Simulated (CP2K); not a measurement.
# NClO (nitrosyl chloride): a chain of runs, part 2 of 2

CP2K 2026.2. Earlier steps stand in the parts before.

### 3 Energy and gradient at BLYP/TZV2P-MOLOPT-PBE-GTH (core potential) (run 4)

gas.inp

```
&GLOBAL
  PROJECT_NAME gas
  RUN_TYPE ENERGY_FORCE
  PRINT_LEVEL MEDIUM
&END GLOBAL
&FORCE_EVAL
  METHOD QUICKSTEP
  &DFT
    BASIS_SET_FILE_NAME BASIS_MOLOPT_UZH
    POTENTIAL_FILE_NAME POTENTIAL_UZH
    CHARGE 0
    MULTIPLICITY 1
    ! Quickstep
    &QS
      METHOD GPW
      EPS_DEFAULT 1.0E-10
    &END QS
    ! real-space grids
    &MGRID
      CUTOFF 400
      REL_CUTOFF 50
      NGRIDS 4
    &END MGRID
    ! cluster boundary conditions
    &POISSON
      PERIODIC NONE
      POISSON_SOLVER ANALYTIC
    &END POISSON
    &SCF
      SCF_GUESS ATOMIC
      EPS_SCF 1.0E-06
      MAX_SCF 150
      ADDED_MOS 10
      &DIAGONALIZATION
        ALGORITHM STANDARD
      &END DIAGONALIZATION
      &MIXING
        METHOD DIRECT_P_MIXING
        ALPHA 0.4
      &END MIXING
    &END SCF
    ! exchange and correlation
    &XC
      &XC_FUNCTIONAL BLYP
      &END XC_FUNCTIONAL
    &END XC
    &PRINT
      &MOMENTS
        PERIODIC F
        REFERENCE COM
        MAX_MOMENT 1
      &END MOMENTS
      &MO ON
        ENERGIES T
        OCCUPATION_NUMBERS T
        NDIGITS 6
        &EACH
          QS_SCF 0
        &END EACH
        ADD_LAST NUMERIC
      &END MO
      &HIRSHFELD OFF
      &END HIRSHFELD
    &END PRINT
  &END DFT
  &SUBSYS
    &CELL
      ABC [angstrom] 12.1 11.5 11
      PERIODIC NONE
    &END CELL
    &COORD
      O      7.076105     5.242495     5.995960
      N      6.128075     4.981275     5.446240
      Cl     5.023895     6.518725     5.004040
    &END COORD
    &KIND O
      BASIS_SET TZV2P-MOLOPT-PBE-GTH-q6
      POTENTIAL GTH-PBE-q6
    &END KIND
    &KIND N
      BASIS_SET TZV2P-MOLOPT-PBE-GTH-q5
      POTENTIAL GTH-PBE-q5
    &END KIND
    &KIND Cl
      BASIS_SET TZV2P-MOLOPT-PBE-GTH-q7
      POTENTIAL GTH-PBE-q7
    &END KIND
  &END SUBSYS
  &PRINT
    &FORCES ON
    &END FORCES
  &END PRINT
&END FORCE_EVAL
```

Command:

```console
OMP_NUM_THREADS=2 cp2k.psmp -i gas.inp -o gas.out
```

The log of the run, shortened:

```text
CP2K| version string:                                       CP2K version 2026.2
[...]
 GLOBAL| Method name                                                        CP2K
[...]
 GLOBAL| Run type                                                   ENERGY_FORCE
[...]
 DFT| Spin restricted Kohn-Sham (RKS) calculation                            RKS
 DFT| Multiplicity                                                             1
[...]
 DFT| Charge                                                                   0
[...]
 FUNCTIONAL| BECKE88:
 FUNCTIONAL| LYP:
 QS| Method:                                                                 GPW
[...]
 QS| Density cutoff [a.u.]:                                                200.0
[...]
 QS| Relative density cutoff [a.u.]:                                        25.0
[...]
                             - Atoms:                                          3
[...]
                             - Spherical basis functions:                     87
[...]
 Number of electrons:                                                         18
[...]
     1 P_Mix/Diag. 0.40E+00    1.1     0.58024437       -40.8111759127 -4.08E+01
[...]
    17 DIIS/Diag.  0.68E-06    1.2     0.00000065       -40.8093791535 -2.98E-12
  *** SCF run converged in    17 steps ***
[...]
  Overlap energy of the core charge distribution:               0.00000018614552
  Self energy of the core charge distribution:               -100.09085539892614
  Core Hamiltonian energy:                                     26.59136465702650
  Hartree energy:                                              41.39175480391382
  Exchange-correlation energy:                                 -8.70164340164209
  Total energy:                                               -40.80937915348239
[...]
  Dipole moment [Debye]
    X=  0.1107286E+01 Y= -0.9465769E+00 Z=  0.5075982E+00  Total=      1.5426424
 ENERGY| Total FORCE_EVAL ( QS ) energy [hartree]            -40.809379153482823
 FORCES| Atomic forces [hartree/bohr]
 FORCES|   Atom     x               y               z               |f|
 FORCES|      1  5.72245134E-02  1.00324541E-02  3.29502655E-02   6.67908307E-02
 FORCES|      2 -4.67551874E-02 -2.37373708E-02 -2.98303160E-02   6.03270924E-02
 FORCES|      3 -1.29782300E-02  1.38358698E-02 -5.66784339E-03   1.97987423E-02
 FORCES| Sum    -2.50890403E-03  1.30953114E-04 -2.54789396E-03
 FORCES| Total atomic force                                       3.57819952E-03
[...]
```

Run time: 23 s. Hardware: 2 threads of Arm Neoverse V1, shared host; peak memory 1.1 GiB.

### 4 Energy and gradient at BLYP/TZV2P-MOLOPT-PBE-GTH (core potential) (run 5)

job.inp

```
&GLOBAL
  PROJECT_NAME job
  RUN_TYPE ENERGY_FORCE
  PRINT_LEVEL MEDIUM
&END GLOBAL

&FORCE_EVAL
  METHOD Quickstep
  &DFT
    BASIS_SET_FILE_NAME BASIS_MOLOPT_UZH
    POTENTIAL_FILE_NAME POTENTIAL_UZH
    &QS
      METHOD GPW
      EPS_DEFAULT 1.0E-10
    &END QS
    # real-space grids
    &MGRID
      CUTOFF 400
      REL_CUTOFF 50
      NGRIDS 4
    &END MGRID
    # isolated system
    &POISSON
      PERIODIC NONE
      POISSON_SOLVER ANALYTIC
    &END POISSON
    &SCF
      SCF_GUESS ATOMIC
      EPS_SCF 1.0E-06
      MAX_SCF 150
      ADDED_MOS 10
      &DIAGONALIZATION
        ALGORITHM STANDARD
      &END DIAGONALIZATION
      &MIXING
        METHOD DIRECT_P_MIXING
        ALPHA 0.4
      &END MIXING
    &END SCF
    # exchange and correlation
    &XC
      &XC_FUNCTIONAL BLYP
      &END XC_FUNCTIONAL
    &END XC
    # extra output
    &PRINT
      &MOMENTS
        PERIODIC F
        REFERENCE COM
        MAX_MOMENT 1
      &END MOMENTS
      &MO ON
        ENERGIES T
        OCCUPATION_NUMBERS T
        NDIGITS 6
        &EACH
          QS_SCF 0
        &END EACH
        ADD_LAST NUMERIC
      &END MO
      &HIRSHFELD OFF
      &END HIRSHFELD
    &END PRINT
  &END DFT
  # structure
  &SUBSYS
    # vacuum box
    &CELL
      ABC 15.1 14.5 14
      PERIODIC NONE
    &END CELL
    &COORD
      O      8.576105     6.742495     7.495960
      N      7.628075     6.481275     6.946240
      Cl     6.523895     8.018725     6.504040
    &END COORD
    &KIND O
      BASIS_SET TZV2P-MOLOPT-PBE-GTH-q6
      POTENTIAL GTH-PBE-q6
    &END KIND
    &KIND N
      BASIS_SET TZV2P-MOLOPT-PBE-GTH-q5
      POTENTIAL GTH-PBE-q5
    &END KIND
    &KIND Cl
      BASIS_SET TZV2P-MOLOPT-PBE-GTH-q7
      POTENTIAL GTH-PBE-q7
    &END KIND
  &END SUBSYS
  &PRINT
    &FORCES ON
    &END FORCES
  &END PRINT
&END FORCE_EVAL
```

Command:

```console
OMP_NUM_THREADS=2 cp2k.psmp job.inp > job.out
```

The log of the run, shortened:

```text
CP2K| version string:                                       CP2K version 2026.2
[...]
 GLOBAL| Method name                                                        CP2K
[...]
 GLOBAL| Run type                                                   ENERGY_FORCE
[...]
 DFT| Spin restricted Kohn-Sham (RKS) calculation                            RKS
 DFT| Multiplicity                                                             1
[...]
 DFT| Charge                                                                   0
[...]
 FUNCTIONAL| BECKE88:
 FUNCTIONAL| LYP:
 QS| Method:                                                                 GPW
[...]
 QS| Density cutoff [a.u.]:                                                200.0
[...]
 QS| Relative density cutoff [a.u.]:                                        25.0
[...]
                             - Atoms:                                          3
[...]
                             - Spherical basis functions:                     87
[...]
 Number of electrons:                                                         18
[...]
     1 P_Mix/Diag. 0.40E+00    2.4     0.58408519       -40.8092366761 -4.08E+01
[...]
    17 DIIS/Diag.  0.79E-06    2.7     0.00000069       -40.8077348122 -2.88E-12
  *** SCF run converged in    17 steps ***
[...]
  Overlap energy of the core charge distribution:               0.00000018614552
  Self energy of the core charge distribution:               -100.09085539892614
  Core Hamiltonian energy:                                     26.60103758921544
  Hartree energy:                                              41.38635485655736
  Exchange-correlation energy:                                 -8.70427204519554
  Total energy:                                               -40.80773481220336
[...]
  Dipole moment [Debye]
    X=  0.1106703E+01 Y= -0.9376011E+00 Z=  0.5081419E+00  Total=      1.5369110
 ENERGY| Total FORCE_EVAL ( QS ) energy [hartree]            -40.807734812203854
 FORCES| Atomic forces [hartree/bohr]
 FORCES|   Atom     x               y               z               |f|
 FORCES|      1  5.78308999E-02  8.75193083E-03  3.52300100E-02   6.82800328E-02
 FORCES|      2 -4.61188647E-02 -2.39847692E-02 -2.69513237E-02   5.85541859E-02
 FORCES|      3 -1.10833067E-02  1.24072323E-02 -4.74099575E-03   1.72990214E-02
 FORCES| Sum     6.28728519E-04 -2.82560603E-03  3.53769050E-03
 FORCES| Total atomic force                                       4.57106148E-03
[...]
```

Run time: 51 s. Hardware: 2 threads of Arm Neoverse V1, shared host; peak memory 2.2 GiB.

### 5 Summary of results

The summary covers parts 1 to 2.

| quantity | value |
| --- | --- |
| run 4, BLYP/TZV2P-MOLOPT-PBE-GTH: total energy | -40.80938 Eh |
| run 4, BLYP/TZV2P-MOLOPT-PBE-GTH: dipole moment | 1.54 D |
| run 4, BLYP/TZV2P-MOLOPT-PBE-GTH: HOMO energy | -7.21 eV |
| run 4, BLYP/TZV2P-MOLOPT-PBE-GTH: LUMO energy | -4.62 eV |
| run 4, BLYP/TZV2P-MOLOPT-PBE-GTH: HOMO–LUMO gap | 2.59 eV |
| run 4, BLYP/TZV2P-MOLOPT-PBE-GTH: largest force on an atom | 3.435 eV/Å |
| run 5, BLYP/TZV2P-MOLOPT-PBE-GTH: total energy | -40.80773 Eh |
| run 5, BLYP/TZV2P-MOLOPT-PBE-GTH: HOMO energy | -7.18 eV |
| run 5, BLYP/TZV2P-MOLOPT-PBE-GTH: LUMO energy | -4.59 eV |
| run 5, BLYP/TZV2P-MOLOPT-PBE-GTH: largest force on an atom | 3.511 eV/Å |
| run 3, BLYP/TZV2P-MOLOPT-PBE-GTH | no result (not converged) |

What this shows: The largest force (run 4, BLYP/TZV2P-MOLOPT-PBE-GTH) is 3.43 eV/Å: the shape isn't a stationary point for this species at this level. The largest force (run 5, BLYP/TZV2P-MOLOPT-PBE-GTH) is 3.51 eV/Å: the shape isn't a stationary point for this species at this level. Experiment gives 1.90 D for the dipole moment (NIST CCCBDB), so the computed value is 0.36 D (19 %) too low. 1 of the 3 runs did not end normally.
